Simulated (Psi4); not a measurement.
# CH4O (methanol): CCSD/def2-TZVP, part 2 of 2

Psi4 1.11.

### 3 The doublet cation

File job.py:

```python
import psi4

psi4.set_memory(1600000000)
psi4.set_num_threads(1)
psi4.set_output_file('output.dat', False)

mol = psi4.geometry("""
1 2
C     -0.088400    -0.207400    -0.275700
O     -0.165000     0.316500     1.030100
H     -0.864700    -0.968400    -0.360900
H      0.878800    -0.683600    -0.479200
H     -0.272700     0.554400    -1.043400
H      0.512100     0.988500     1.129100
symmetry c1
""")

psi4.set_options({
    'reference': 'uhf',
    'puream': True,
    'e_convergence': 1e-09,
    'd_convergence': 1e-08,
    'scf_type': 'pk',
    'num_frozen_docc': 2,
    'maxiter': 100,
})

e, wfn = psi4.energy("ccsd/def2-TZVP", molecule=mol, return_wfn=True)
print(f'ccsd/def2-TZVP energy: {e:.10f} Eh')
```

Launch:

```
$ python job.py
```

output.dat:

```text
Psi4 1.11 release

   => Loading Basis Set <=

    Name: DEF2-TZVP
    Role: ORBITAL
    Keyword: BASIS

         ---------------------------------------------------------
                                   SCF
                              UHF Reference
                        1 Threads,   1525 MiB Core
         ---------------------------------------------------------

  ==> Geometry <==

    Molecular point group: c1
    Full point group: C1

    Geometry (in Angstrom), charge = 1, multiplicity = 2:

       Center              X                  Y                   Z               Mass
    ------------   -----------------  -----------------  -----------------  -----------------
         C            0.019151806968    -0.284325630626    -0.663121943016    12.000000000000
         O           -0.057448193032     0.239574369374     0.642678056984    15.994914619570
         H           -0.757148193032    -1.045325630626    -0.748321943016     1.007825032230
         H            0.986351806968    -0.760525630626    -0.866621943016     1.007825032230
         H           -0.165148193032     0.477474369374    -1.430821943016     1.007825032230
         H            0.619651806968     0.911574369374     0.741678056984     1.007825032230

  Running in c1 symmetry.

  Rotational constants: A =      4.28819  B =      0.83614  C =      0.80694 [cm^-1]
  Rotational constants: A = 128556.69517  B =  25066.72917  C =  24191.52681 [MHz]
  Nuclear repulsion =   40.458002606553038

  Charge       = 1
  Multiplicity = 2
  Electrons    = 17
  Nalpha       = 9
  Nbeta        = 8

  ==> Algorithm <==

  SCF Algorithm Type is PK.
  DIIS enabled.
  MOM disabled.
  Fractional occupation disabled.
  Guess Type is SAD.
  Energy threshold   = 1.00e-09
  Density threshold  = 1.00e-08
  Integral threshold = 1.00e-12

  ==> Primary Basis <==

  Basis Set: DEF2-TZVP
    Blend: DEF2-TZVP
    Number of shells: 38
    Number of basis functions: 86
    Number of Cartesian functions: 96
    Spherical Harmonics?: true
    Max angular momentum: 3

  ==> Integral Setup <==

  Using in-core PK algorithm.
   Calculation information:
      Number of atoms:                   6
      Number of AO shells:              38
      Number of primitives:             64
      Number of atomic orbitals:        96
      Number of basis functions:        86

      Integral cutoff                 1.00e-12
      Number of threads:                 1

  Performing in-core PK
  Using 13998822 doubles for integral storage.
  We computed 273230 shell quartets total.
  Whereas there are 274911 unique shell quartets.

  ==> DiskJK: Disk-Based J/K Matrices <==

    J tasked:                  Yes
    K tasked:                  Yes
    wK tasked:                  No
    Memory [MiB]:             1144
    Schwarz Cutoff:          1E-12

  Minimum eigenvalue in the overlap matrix is 1.6548915093E-03.
  Reciprocal condition number of the overlap matrix is 2.4011760048E-04.
    Using symmetric orthogonalization.

  ==> Pre-Iterations <==

  SCF Guess: Superposition of Atomic Densities via on-the-fly atomic UHF (no occupation information).

   -------------------------
    Irrep   Nso     Nmo
   -------------------------
     A         86      86
   -------------------------
    Total      86      86
   -------------------------

  ==> Iterations <==

                        Total Energy        Delta E     RMS |[F,P]|

   @UHF iter SAD:  -114.43086389174468   -1.14431e+02   0.00000e+00
   @UHF iter   1:  -114.64608454562307   -2.15221e-01   3.26823e-03 ADIIS/DIIS
   @UHF iter   2:  -114.70721727084600   -6.11327e-02   1.35530e-03 ADIIS/DIIS
   @UHF iter   3:  -114.72138073259080   -1.41635e-02   7.16791e-04 ADIIS/DIIS
   @UHF iter   4:  -114.72924719778503   -7.86647e-03   5.40983e-04 ADIIS/DIIS
   @UHF iter   5:  -114.73449392407960   -5.24673e-03   2.47600e-04 ADIIS/DIIS
   @UHF iter   6:  -114.73603121003012   -1.53729e-03   7.37212e-05 DIIS
   @UHF iter   7:  -114.73610269942380   -7.14894e-05   3.83473e-05 DIIS
   @UHF iter   8:  -114.73611946029959   -1.67609e-05   1.28055e-05 DIIS
   @UHF iter   9:  -114.73612172807299   -2.26777e-06   4.56175e-06 DIIS
   @UHF iter  10:  -114.73612201328859   -2.85216e-07   2.03952e-06 DIIS
   @UHF iter  11:  -114.73612205159327   -3.83047e-08   7.94382e-07 DIIS
   @UHF iter  12:  -114.73612205713655   -5.54328e-09   3.91346e-07 DIIS
   @UHF iter  13:  -114.73612205872018   -1.58363e-09   9.09062e-08 DIIS
   @UHF iter  14:  -114.73612205879759   -7.74065e-11   2.60671e-08 DIIS
   @UHF iter  15:  -114.73612205880424   -6.65068e-12   5.46629e-09 DIIS
  Energy and wave function converged.

  ==> Post-Iterations <==

   @Spin Contamination Metric:   1.188523375E-02
   @S^2 Expected:                7.500000000E-01
   @S^2 Observed:                7.618852337E-01
   @S   Expected:                5.000000000E-01
   @S   Observed:                5.000000000E-01

    Orbital Energies [Eh]
    ---------------------

    Alpha Occupied:

       1A    -21.058921     2A    -11.557087     3A     -1.845167
       4A     -1.262857     5A     -1.096467     6A     -1.089718
       7A     -0.989795     8A     -0.830550     9A     -0.820083

    Alpha Virtual:

      10A     -0.111873    11A     -0.031941    12A      0.007864
      13A      0.020874    14A      0.028050    15A      0.100390
      16A      0.101028    17A      0.201450    18A      0.260480
      19A      0.275713    20A      0.314495    21A      0.315301
      22A      0.388715    23A      0.399990    24A      0.446824
      25A      0.455096    26A      0.586501    27A      0.628723
[... 18 lines of this table left out ...]
      82A      6.724949    83A      7.013913    84A      7.192783
      85A     23.117676    86A     44.658435

    Beta Occupied:

       1A    -21.015840     2A    -11.559134     3A     -1.704574
       4A     -1.240835     5A     -1.056718     6A     -0.955886
       7A     -0.854607     8A     -0.810475

    Beta Virtual:

       9A     -0.267433    10A     -0.104535    11A     -0.028000
      12A      0.011706    13A      0.025163    14A      0.028945
      15A      0.102288    16A      0.117398    17A      0.203161
      18A      0.264880    19A      0.289617    20A      0.323128
      21A      0.362821    22A      0.404420    23A      0.446770
      24A      0.459914    25A      0.462556    26A      0.597478
[... 18 lines of this table left out ...]
      81A      6.744465    82A      6.809524    83A      7.047956
      84A      7.210988    85A     23.116466    86A     44.683669

    Final Occupation by Irrep:
              A
    DOCC [     8 ]
    SOCC [     1 ]
    NA   [     9 ]
    NB   [     8 ]

  @UHF Final Energy:  -114.73612205880424

   => Energetics <=

    Nuclear Repulsion Energy =             40.4580026065530376
    One-Electron Energy =                -230.6395362846751595
    Two-Electron Energy =                  75.4454116193178805
    Total Energy =                       -114.7361220588042414

  UHF NO Occupations:
  HONO-2 :    7  A 1.9979029
  HONO-1 :    8  A 1.9977819
  HONO-0 :    9  A 1.0000000
  LUNO+0 :   10  A 0.0022181
  LUNO+1 :   11  A 0.0020971
  LUNO+2 :   12  A 0.0009614
  LUNO+3 :   13  A 0.0004399

Computation Completed

Properties will be evaluated at   0.000000,   0.000000,   0.000000 [a0]

Properties computed using the SCF density matrix

 Multipole Moments:

 ------------------------------------------------------------------------------------
     Multipole            Electronic (a.u.)      Nuclear  (a.u.)        Total (a.u.)
 ------------------------------------------------------------------------------------

 L = 1.  Multiply by 2.5417464519 to convert [e a0] to [Debye]
 Dipole X            :         -0.0599771            0.6406786            0.5807015
 Dipole Y            :          0.8247608           -0.3895885            0.4351723
 Dipole Z            :          1.9311627           -2.1569239           -0.2257612
 Magnitude           :                                                    0.7599719

 ------------------------------------------------------------------------------------

	total time  =          1 seconds =       0.02 minutes
 MINTS: Wrapper to libmints.

   Calculation information:
      Number of threads:                 1
      Number of atoms:                   6
      Number of AO shells:              38
      Number of SO shells:              38
      Number of primitives:             64
      Number of atomic orbitals:        96
      Number of basis functions:        86

      Number of irreps:                  1
      Integral cutoff                 1.00e-12
      Number of functions per irrep: [  86 ]

 OEINTS: Overlap, kinetic, potential, dipole, and quadrupole integrals
         stored in file 35.

      Computing two-electron integrals...done
      Computed 6768544 non-zero two-electron integrals.
        Stored in file 33.

	Wfn Parameters:
	--------------------
	Wavefunction         = CCSD
	Number of irreps     = 1
	Number of MOs        = 86
	Number of active MOs = 84
	AO-Basis             = NONE
	Semicanonical        = false
	Reference            = UHF
	Print Level          = 1

	IRREP	# MOs	# FZDC	# DOCC	# SOCC	# VIRT	# FZVR
	-----	-----	------	------	------	------	------
	 A	   86	    2	    6	    1	    77	    0
	Transforming integrals...
	IWL integrals will be deleted.
	(OO|OO)...
	Presorting SO-basis two-electron integrals.
	Sorting File: SO Ints (nn|nn) nbuckets = 1
	Constructing frozen core operators
	Starting AA/AB first half-transformation.
	Sorting AA/AB half-transformed integrals.
	Starting BB first half-transformation.
	Sorting BB half-transformed integrals.
	First half integral transformation complete.
	Starting AA second half-transformation.
	Starting AB second half-transformation.
	Starting BB second half-transformation.
	Two-electron integral transformation complete.
	(OO|OV)...
	Starting AA second half-transformation.
	Starting AB second half-transformation.
	Starting BB second half-transformation.
	Two-electron integral transformation complete.
	(OO|VV)...
	Starting AA second half-transformation.
	Starting AB second half-transformation.
	Starting BB second half-transformation.
	Two-electron integral transformation complete.
	(OV|OO)...
	Starting AA/AB first half-transformation.
	Sorting AA/AB half-transformed integrals.
	Starting BB first half-transformation.
	Sorting BB half-transformed integrals.
	First half integral transformation complete.
	Starting AA second half-transformation.
	Starting AB second half-transformation.
	Starting BB second half-transformation.
	Two-electron integral transformation complete.
	(OV|OV)...
	Starting AA second half-transformation.
	Starting AB second half-transformation.
	Starting BB second half-transformation.
	Two-electron integral transformation complete.
	(OV|VV)...
	Starting AA second half-transformation.
	Starting AB second half-transformation.
	Starting BB second half-transformation.
	Two-electron integral transformation complete.
	(VV|OO)...
	Starting AA/AB first half-transformation.
	Sorting AA/AB half-transformed integrals.
	Starting BB first half-transformation.
	Sorting BB half-transformed integrals.
	First half integral transformation complete.
	Starting AA second half-transformation.
	Starting AB second half-transformation.
	Starting BB second half-transformation.
	Two-electron integral transformation complete.
	(VV|OV)...
	Starting AA second half-transformation.
	Starting AB second half-transformation.
	Starting BB second half-transformation.
	Two-electron integral transformation complete.
	(VV|VV)...
	Starting AA second half-transformation.
	Starting AB second half-transformation.
	Starting BB second half-transformation.
	Two-electron integral transformation complete.
	Frozen core energy     =   -106.56517528594148

	Size of irrep 0 of <AB|CD> integrals:      8.561 (MW) /     68.492 (MB)
	Total:                                     8.561 (MW) /     68.492 (MB)

	Size of irrep 0 of <ab|cd> integrals:      9.018 (MW) /     72.144 (MB)
	Total:                                     9.018 (MW) /     72.144 (MB)

	Size of irrep 0 of <Ab|Cd> integrals:     36.072 (MW) /    288.576 (MB)
	Total:                                    36.072 (MW) /    288.576 (MB)

	Size of irrep 0 of <IA|BC> integrals:      3.196 (MW) /     25.566 (MB)
	Total:                                     3.196 (MW) /     25.566 (MB)

	Size of irrep 0 of <ia|bc> integrals:      2.847 (MW) /     22.778 (MB)
	Total:                                     2.847 (MW) /     22.778 (MB)

	Size of irrep 0 of <Ia|Bc> integrals:      3.279 (MW) /     26.234 (MB)
	Total:                                     3.279 (MW) /     26.234 (MB)

	Size of irrep 0 of <iA|bC> integrals:      2.775 (MW) /     22.198 (MB)
	Total:                                     2.775 (MW) /     22.198 (MB)

	Size of irrep 0 of tIjAb amplitudes:       0.252 (MW) /      2.018 (MB)
	Total:                                     0.252 (MW) /      2.018 (MB)

	Nuclear Rep. energy          =     40.45800260655304
	SCF energy                   =   -114.73612205880424
	One-electron energy          =    -82.70016738537421
	Two-electron (AA) energy     =      8.55466457472582
	Two-electron (BB) energy     =      5.75175285611943
	Two-electron (AB) energy     =     19.76480057511269
	Two-electron energy          =     34.07121800595795
	Reference energy             =   -114.73612205880471

	total time  =          6 seconds =       0.10 minutes
            **************************
            *                        *
            *        CCENERGY        *
            *                        *
            **************************

    Nuclear Rep. energy (wfn)     =   40.458002606553038
    SCF energy          (wfn)     = -114.736122058804241
    Reference energy    (file100) = -114.736122058804710

    Input parameters:
    -----------------
    Wave function   =     CCSD
    Reference wfn   =     UHF
    Brueckner       =     No
    Memory (Mbytes) =     1600.0
    Maxiter         =    100
    R_Convergence   =     1.0e-07
    E_Convergence   =     1.0e-09
    Restart         =     Yes
    DIIS            =     Yes
    AO Basis        =     NONE
    ABCD            =     NEW
    Cache Level     =     2
    Cache Type      =     LRU
    Print Level     =     1
    Num. of threads =     1
    # Amps to Print =     10
    Print MP2 Amps? =     No
    Analyze T2 Amps =     No
    Print Pair Ener =     No
    Local CC        =     No
    SCS-MP2         =     False
    SCSN-MP2        =     False
    SCS-CCSD        =     False

MP2 correlation energy -0.3565066697038212
                Solving CC Amplitude Equations
                ------------------------------
  Iter             Energy              RMS        T1Diag      D1Diag    New D1Diag    D2Diag
  ----     ---------------------    ---------   ----------  ----------  ----------   --------
     0        -0.356506669703821    0.000e+00    0.000000    0.000000    0.000000    0.000000
     1        -0.376026801686525    7.505e-02    0.017310    0.000000    0.000000    0.000000
     2        -0.387285043921675    2.832e-02    0.023460    0.000000    0.000000    0.000000
     3        -0.390025865033883    2.521e-02    0.030832    0.000000    0.000000    0.000000
     4        -0.390850075511680    1.625e-02    0.042914    0.000000    0.000000    0.000000
     5        -0.391222704037933    6.423e-03    0.047981    0.000000    0.000000    0.000000
[... 11 lines of this table left out ...]
    17        -0.391259516872647    2.377e-08    0.048845    0.000000    0.000000    0.000000
    18        -0.391259516666547    1.822e-08    0.048845    0.000000    0.000000    0.000000

    Iterations converged.

    Largest TIA Amplitudes:
              4   7        -0.0143259826
              4   2        -0.0140384423
              3  12        -0.0121308092
              3   6        -0.0113670974
              3  11         0.0108805907
              4   9        -0.0101180720
              4   0         0.0089217548
              4  10         0.0082092568
              1   7         0.0074393127
              4   1        -0.0073782347

    Largest Tia Amplitudes:
              4   0        -0.1622293899
              4  14         0.0290229371
              4  12         0.0189577920
              4   7         0.0162710107
              3   3        -0.0096408046
              3   8        -0.0092263349
              4   4         0.0084179438
              3  10        -0.0083512606
              3   1         0.0072178201
              4  48         0.0064458171

    Largest TIJAB Amplitudes:
      6   5   5   3        -0.0092019588
      6   5  12   5        -0.0080484677
      6   5   6   4         0.0079006476
      6   5  13   6         0.0075219240
      6   4  18   2        -0.0074805490
      6   5  18  12         0.0067137488
      6   5  20  12        -0.0065969653
      6   5  16  13        -0.0065833014
      4   3  11  10         0.0064238777
      3   2  25  22         0.0063384418

    Largest Tijab Amplitudes:
      4   3   8   0        -0.0244648834
      4   3  10   0        -0.0233358047
      4   3   3   0        -0.0228321648
      4   2   5   0        -0.0151346273
      5   4  19   0        -0.0137353425
      4   3   1   0         0.0121928197
      5   4  11   0         0.0117779378
      4   3  11   0         0.0110037902
      4   2   3   0        -0.0109161304
      4   3   2   0        -0.0095091700

    Largest TIjAb Amplitudes:
      4   4   7   0         0.0278244983
      4   4   2   0         0.0249398292
      5   4  12   0        -0.0243649329
      5   4  12  12         0.0240917899
      5   4   6   0        -0.0229497143
      6   5  13  13        -0.0224253217
      5   4   3   4         0.0208289001
      6   5  15  16        -0.0202405235
      4   4   9   0         0.0201183182
      3   4  11   0        -0.0194300247

    SCF energy       (wfn)                    = -114.736122058804241
    Reference energy (file100)                = -114.736122058804710

    Opposite-spin MP2 correlation energy      =   -0.276504736472737
    Same-spin MP2 correlation energy          =   -0.080001933231084
    Singles MP2 correlation energy            =   -0.000000000000000
    MP2 correlation energy                    =   -0.356506669703821
      * MP2 total energy                      = -115.092628728508529

    Opposite-spin CCSD correlation energy     =   -0.313138914196332
    Same-spin CCSD correlation energy         =   -0.078120602470215
    Singles CCSD correlation energy           =   -0.000000000000000
    CCSD correlation energy                   =   -0.391259516666547
      * CCSD total energy                     = -115.127381575471261
```

Standard output:

```text
ccsd/def2-TZVP energy: -115.1273815755 Eh
```

Wall time 21 s (1 thread of AMD EPYC 9B45 (Zen 5), shared host); peak memory 0.79 GiB.

### 4 Summary of results

This closing draws on all 2 parts.

At CCSD/def2-TZVP, 2 core orbitals frozen:

```
                                                                  quantity          value
                                                singlet CH4O: total energy  -115.52798 Eh
                         singlet CH4O: HOMO energy (Hartree–Fock orbitals)      -12.23 eV
                         singlet CH4O: LUMO energy (Hartree–Fock orbitals)        3.74 eV
                       singlet CH4O: HOMO–LUMO gap (Hartree–Fock orbitals)       15.97 eV
                 singlet CH4O: correlation energy (2 core orbitals frozen)     -435.6 mEh
                                               singlet CH4O: T1 diagnostic          0.009
                                              doublet cation: total energy  -115.12738 Eh
doublet cation: HOMO energy (Hartree–Fock orbitals) (highest over α and β)      -22.05 eV
 doublet cation: LUMO energy (Hartree–Fock orbitals) (lowest over α and β)       -7.28 eV
               doublet cation: correlation energy (2 core orbitals frozen)     -391.3 mEh
                         doublet cation: ⟨S²⟩ of the reference determinant          0.762
                                             doublet cation: T1 diagnostic          0.049
                        vertical ionisation energy (to the doublet cation)      10.901 eV
```

In words: Removing an electron at fixed nuclei costs 10.90 eV (251 kcal/mol). The measured vertical value is 10.96 eV (NIST CCCBDB): this level is 0.06 eV (0.5 %) too low. The T1 diagnostic (doublet cation) of 0.049 is above the customary mark for such species, so a single reference may not serve.
